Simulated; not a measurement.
InAs:
```
InAs
1.0
    0.00000     3.04366     3.04366
    3.04366     0.00000     3.04366
    3.04366     3.04366     0.00000
In As
1 1
Direct
  0.00000   0.00000   0.00000
  0.75000   0.75000   0.75000
```

Relaxed with PBEsol.

### Question
Which orbitals make up the states near the Fermi level in plane-wave PAW PBEsol?

### Answer
Within 0.5 eV of the Fermi level: As 4p 83 %, In 5p 13 %. Projections are on Löwdin-orthogonalised atomic valence shells; empty p or d shells of many metals are not among them.

### Question
Tabulate the density of states.

### Answer
States/eV per cell of 2 atoms, in 0.25 eV bins, energy from the Fermi level.

```
E (eV)  total  As 4p  In 5p  In 5s
------  -----  -----  -----  -----
-7.85    0.00   0.00   0.00   0.00
-7.60    0.00   0.00   0.00   0.00
-7.35    0.00   0.00   0.00   0.00
-7.10    0.00   0.00   0.00   0.00
-6.85    0.00   0.00   0.00   0.00
-6.60    0.00   0.00   0.00   0.00
-6.35    0.00   0.00   0.00   0.00
-6.10    0.00   0.00   0.00   0.00
-5.85    0.18   0.08   0.00   0.09
-5.60    3.02   1.34   0.17   1.41
-5.35    1.33   0.59   0.10   0.56
-5.10    0.79   0.35   0.06   0.31
-4.85    0.57   0.25   0.04   0.21
-4.60    0.43   0.19   0.03   0.15
-4.35    0.34   0.15   0.02   0.12
-4.10    0.28   0.12   0.02   0.09
-3.85    0.22   0.10   0.01   0.07
-3.60    0.18   0.08   0.01   0.06
-3.35    0.30   0.16   0.07   0.05
-3.10    1.44   0.83   0.50   0.06
-2.85    1.34   0.78   0.44   0.07
-2.60    1.34   0.81   0.43   0.07
-2.35    1.69   1.06   0.52   0.06
-2.10    1.84   1.20   0.54   0.05
-1.85    1.76   1.18   0.49   0.05
-1.60    1.69   1.17   0.44   0.04
-1.35    1.61   1.16   0.39   0.03
-1.10    1.55   1.16   0.34   0.02
-0.85    0.98   0.75   0.19   0.01
-0.60    0.61   0.49   0.10   0.01
-0.35    0.38   0.31   0.05   0.00
-0.10    0.11   0.10   0.01   0.00
0.15     0.00   0.00   0.00   0.00
0.40     0.01   0.00   0.00   0.00
0.65     0.02   0.01   0.00   0.00
0.90     0.08   0.02   0.02   0.02
1.15     0.28   0.06   0.07   0.09
1.40     0.41   0.10   0.11   0.12
1.65     0.68   0.15   0.24   0.16
1.90     1.03   0.23   0.38   0.22
2.15     1.76   0.44   0.60   0.38
2.40     1.94   0.53   0.62   0.43
2.65     1.33   0.39   0.39   0.29
2.90     1.01   0.30   0.31   0.21
3.15     0.87   0.26   0.29   0.17
3.40     0.80   0.23   0.31   0.14
3.65     0.83   0.22   0.39   0.12
3.90     1.23   0.31   0.61   0.13
4.15     2.10   0.49   1.11   0.12
4.40     1.60   0.37   0.88   0.09
4.65     1.10   0.25   0.63   0.05
```

Space group F-43m (zinc blende). The cell was relaxed with PBEsol under the symmetry of its start; of distortions, only those at the zone centre were tested. The measured gap is 0.44 eV (E0, Γ; static lattice; as given in arXiv:2302.06325), which this level misses. Spin–orbit coupling is left out wherever it is not named.

Potentials: the earlier of the program's two PAW sets. The files were generated under PBE; for other functionals the program regenerates the frozen cores, and for LDA and PBEsol the local potential too.
